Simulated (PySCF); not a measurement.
# wB97M-V/aug-cc-pVDZ run of CH5N (methylamine)

What is the vertical electron affinity of CH5N (methylamine) at wB97M-V/aug-cc-pVDZ? Input form: a Python script.

The results are computed with PySCF 2.14.0.

2 further runs of the same task are left out: 2 set aside as unsound or not needed. Runs told in other sessions of the task aren't counted.

**Experimental background.**

NIST CCCBDB quotes, for the gas: dipole moment 1.31 D.

The results are compared with them further down.

## (1) The system as given

CH5N has 7 atoms, charge 0, and is taken as a singlet. As SMILES, `CN`. The shape is that of a PBE0-D4/def2-TZVP optimisation.

Bond lengths: C1–N2 1.453 Å, C1–H3 1.100 Å, C1–H4 1.092 Å, C1–H5 1.092 Å, N2–H6 1.012 Å, N2–H7 1.012 Å. Angles: C1–N2–H6 110.6°, C1–N2–H7 110.6°, N2–C1–H3 115.4°, N2–C1–H4 109.4°, N2–C1–H5 109.4°, H6–N2–H7 106.7°, H3–C1–H4 107.7°, H3–C1–H5 107.7°, H4–C1–H5 106.9°.

## (2) The energy at wB97M-V/aug-cc-pVDZ

Input file job.py:

```python
from pyscf import gto, dft

system = gto.M(
    atom='''
C     -0.895352    -0.261538    -0.531958
N      1.514804     0.738694     0.322198
H     -1.860246    -1.523875     0.807858
H     -0.618318    -1.305234    -2.291293
H     -2.174130     1.302588    -0.955257
H      2.736323    -0.681435     0.705813
H      1.296919     1.730611     1.942449
''',
    basis='aug-cc-pvdz',
    verbose=4,
    unit='bohr',
    charge=0,
    max_memory=1860,
)

mf = dft.RKS(system)
mf.xc = 'wb97m-v'
mf.grids.level = 5
mf.conv_tol = 1e-10
mf.nlcgrids.level = 1
mf.kernel()
if not mf.converged:
    mf = mf.newton().run(mf.mo_coeff, mf.mo_occ)

etot = mf.e_tot
print('E = %.10f Eh' % etot)
```

On the command line:

```
$ OMP_NUM_THREADS=1 python job.py
```

Output:

```text
PySCF version 2.14.0

[INPUT] num. atoms = 7
[INPUT] num. electrons = 18
[INPUT] charge = 0
[INPUT] spin (= nelec alpha-beta = 2S) = 0
[INPUT] symmetry False subgroup None
[INPUT] Mole.unit = bohr
[INPUT] Symbol           X                Y                Z      unit          X                Y                Z       unit  Magmom
[INPUT]  1 C     -0.473799874152  -0.138399949390  -0.281500050767 AA   -0.895352000000  -0.261538000000  -0.531958000000 Bohr   0.0
[INPUT]  2 N      0.801599755810   0.390900030643   0.170499839004 AA    1.514804000000   0.738694000000   0.322198000000 Bohr   0.0
[INPUT]  3 H     -0.984399789905  -0.806399922291   0.427500043259 AA   -1.860246000000  -1.523875000000   0.807858000000 Bohr   0.0
[INPUT]  4 H     -0.327199794702  -0.690700087718  -1.212500039141 AA   -0.618318000000  -1.305234000000  -2.291293000000 Bohr   0.0
[INPUT]  5 H     -1.150500049577   0.689299884818  -0.505500234972 AA   -2.174130000000   1.302588000000  -0.955257000000 Bohr   0.0
[INPUT]  6 H      1.447999773316  -0.360599872723   0.373500154771 AA    2.736323000000  -0.681435000000   0.705813000000 Bohr   0.0
[INPUT]  7 H      0.686299979209   0.915799902167   1.027899744174 AA    1.296919000000   1.730611000000   1.942449000000 Bohr   0.0

nuclear repulsion = 42.1408841119697
number of shells = 41
number of NR pGTOs = 125
number of NR cGTOs = 91
basis = aug-cc-pvdz
ecp = {}

******** <class 'pyscf.dft.rks.RKS'> ********
method = RKS
initial guess = minao
damping factor = 0
level_shift factor = 0
DIIS = <class 'pyscf.scf.diis.CDIIS'>
diis_start_cycle = 1
diis_space = 8
diis_damp = 0
SCF conv_tol = 1e-10
SCF conv_tol_grad = None
SCF max_cycles = 50
direct_scf = True
direct_scf_tol = 1e-13
XC library pyscf.dft.libxc version 7.0.0
    S. Lehtola, C. Steigemann, M. J.T. Oliveira, and M. A.L. Marques.,  SoftwareX 7, 1–5 (2018)
XC functionals = wb97m-v
radial grids:
    Treutler-Ahlrichs [JCP 102, 346 (1995); DOI:10.1063/1.469408] (M4) radial grids

becke partition: Becke, JCP 88, 2547 (1988); DOI:10.1063/1.454033
pruning grids: <function nwchem_prune>
grids dens level: 5
symmetrized grids: False
atomic radii adjust function: <function treutler_atomic_radii_adjust>
** Following is NLC and NLC Grids **
NLC functional = wb97m-v
radial grids:
    Treutler-Ahlrichs [JCP 102, 346 (1995); DOI:10.1063/1.469408] (M4) radial grids

becke partition: Becke, JCP 88, 2547 (1988); DOI:10.1063/1.454033
pruning grids: <function nwchem_prune>
grids dens level: 1
symmetrized grids: False
atomic radii adjust function: <function treutler_atomic_radii_adjust>
small_rho_cutoff = 0
Set gradient conv threshold to 1e-05
Initial guess from minao.
tot grids = 202792
tot grids = 22664
init E= -95.8377240339779
  HOMO = -0.282566877957721  LUMO = 0.00330528529660556  gap/eV = 7.77898
cycle= 1 E= -95.7936424528361  delta_E= 0.0441  |g|= 0.255  |ddm|= 3.24
  HOMO = -0.292760184792676  LUMO = 0.0149969124443272  gap/eV = 8.37450
cycle= 2 E= -95.8018924223687  delta_E= -0.00825  |g|= 0.209  |ddm|= 0.382
  HOMO = -0.344205665107553  LUMO = 0.014901925783406  gap/eV = 9.77182
cycle= 3 E= -95.810635038803  delta_E= -0.00874  |g|= 0.0251  |ddm|= 0.135
  HOMO = -0.340529012258454  LUMO = 0.0155088160660242  gap/eV = 9.68828
cycle= 4 E= -95.8108043437591  delta_E= -0.000169  |g|= 0.00566  |ddm|= 0.0275
  HOMO = -0.341138468652924  LUMO = 0.0154100492846414  gap/eV = 9.70218
cycle= 5 E= -95.810817313927  delta_E= -1.3e-05  |g|= 0.00113  |ddm|= 0.00997
  HOMO = -0.341238867584488  LUMO = 0.0154086722872004  gap/eV = 9.70487
cycle= 6 E= -95.8108180613225  delta_E= -7.47e-07  |g|= 0.000479  |ddm|= 0.00297
  HOMO = -0.341212636837902  LUMO = 0.0154121404135412  gap/eV = 9.70425
cycle= 7 E= -95.8108181751318  delta_E= -1.14e-07  |g|= 0.000123  |ddm|= 0.00125
  HOMO = -0.341231037319048  LUMO = 0.0154092183215315  gap/eV = 9.70468
cycle= 8 E= -95.8108181900956  delta_E= -1.5e-08  |g|= 2.8e-05  |ddm|= 0.000607
  HOMO = -0.34123074290968  LUMO = 0.0154097828013016  gap/eV = 9.70468
cycle= 9 E= -95.8108181912814  delta_E= -1.19e-09  |g|= 6.85e-06  |ddm|= 0.000188
  HOMO = -0.341230642488022  LUMO = 0.0154098702506795  gap/eV = 9.70468
cycle= 10 E= -95.8108181913504  delta_E= -6.9e-11  |g|= 1.61e-06  |ddm|= 3.03e-05
  HOMO = -0.34123046344253  LUMO = 0.0154098955798361  gap/eV = 9.70468
Extra cycle  E= -95.810818191354  delta_E= -3.58e-12  |g|= 7.33e-07  |ddm|= 4.33e-06
converged SCF energy = -95.810818191354
E = -95.8108181914 Eh
```

It took 60 s on 1 thread of Arm Neoverse V1, shared host; peak memory 0.48 GiB.

## (3) The doublet anion

Input file input.xyz:

```xyz
7

C     -0.473800    -0.138400    -0.281500
N      0.801600     0.390900     0.170500
H     -0.984400    -0.806400     0.427500
H     -0.327200    -0.690700    -1.212500
H     -1.150500     0.689300    -0.505500
H      1.448000    -0.360600     0.373500
H      0.686300     0.915800     1.027900
```

Input file input.py:

```python
from pyscf import gto, dft

mol = gto.Mole()
mol.atom = 'input.xyz'
mol.basis = 'aug-cc-pvdz'
mol.charge = -1
mol.verbose = 3
mol.max_memory = 1860
mol.spin = 1
mol.build()

myscf = dft.UKS(mol, xc='wb97m-v')
myscf.nlcgrids.level = 1
myscf.grids.level = 5
myscf.conv_tol = 1e-10
myscf.kernel()
if not myscf.converged:
    myscf = myscf.newton().run(myscf.mo_coeff, myscf.mo_occ)

energy = myscf.e_tot
print('E = %.10f Eh' % energy)
```

On the command line:

```
$ OMP_NUM_THREADS=1 python input.py
```

Output:

```text
WARN: HOMO 0.00330528310632783 >= LUMO 0.00330528310632738

converged SCF energy = -95.7787631982996  <S^2> = 0.75068329  2S+1 = 2.0006832
E = -95.7787631983 Eh
```

Wall time 2.1 min (1 thread of Arm Neoverse V1, shared host); peak memory 0.51 GiB.

## (4) Summary of results

At wB97M-V/aug-cc-pVDZ:

```
                                         quantity         value
                       singlet CH5N: total energy  -95.81082 Eh
                      singlet CH5N: dipole moment        1.33 D
                        singlet CH5N: HOMO energy      -9.29 eV
                        singlet CH5N: LUMO energy       0.42 eV
                      singlet CH5N: HOMO–LUMO gap       9.70 eV
                      doublet anion: total energy  -95.77876 Eh
doublet anion: HOMO energy (highest over α and β)       1.11 eV
 doublet anion: LUMO energy (lowest over α and β)       3.40 eV
                              doublet anion: ⟨S²⟩         0.751
vertical electron affinity (to the doublet anion)     -0.872 eV
```

The anion lies 0.87 eV (20.1 kcal/mol) above the neutral: the electron isn't bound at this level, and such a value depends on the basis. Mulliken charges (singlet CH5N) run from -0.32 on H5 to +1.15 on C1; in a basis this large or diffuse they mean little. At wB97M-V/aug-cc-pVDZ: The measured dipole moment is 1.31 D (NIST CCCBDB); the computed value is 0.02 D (1.3 %) too high. The HOMO (doublet anion) lies at positive energy, 1.11 eV, from the functional's self-interaction, a short basis or an electron that isn't bound; only total energies against the neutral tell.
